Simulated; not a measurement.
According to plane-wave PAW PBE, HfRh in the CsCl type structure (Pm-3m) relaxes to a = 3.274 Å. Against the elements it lies at -0.82 eV/atom, with no fitted shifts.

Electronic character: metallic (no gap). Gap from PBE with spin–orbit coupling: none (metallic).

The bulk modulus is 174 GPa. The relaxed-ion elastic constants in GPa are C11 = 187, C12 = 171, C44 = 55.0. The elastic constants imply a Debye temperature near 183 K. The highest mode at Γ lies at 138 cm^-1. Bader charges are Hf +1.49, Rh -1.49 e.

Measured, for comparison: ΔH_f (eV/atom) -0.99 [room temperature; 298 K; as given in Amanda Wang, Ryan Kingsbury, Matthew McDermott et al., Scientific Reports (2021), doi:10.1038/s41598-021-94550-5] against -0.82. The calculation is for a static lattice.

The workflow started from a Materials Project entry (that database holds measured and hypothetical structures alike); the Crystallography Open Database files this formula in space group No. 221, but the cells were not matched. Whether it is the stable phase at ambient conditions was not checked. Symmetry was held in the PBE relaxation; of distortions, only those at the zone centre were tested. No spin polarisation was allowed. As this level gives no gap, shear constants depend on the k-mesh and smearing (Fermi–Dirac, 0.1 eV here). As this level gives no gap, phonon frequencies hold no LO–TO term and depend on the k-mesh and smearing (Fermi–Dirac, 0.1 eV here). The references are the lowest solids computed at this level, not always the standard phases. Scalar-relativistic: spin–orbit coupling is off unless named, which matters more the heavier the elements.

Potentials: the later of the program's two PAW sets.
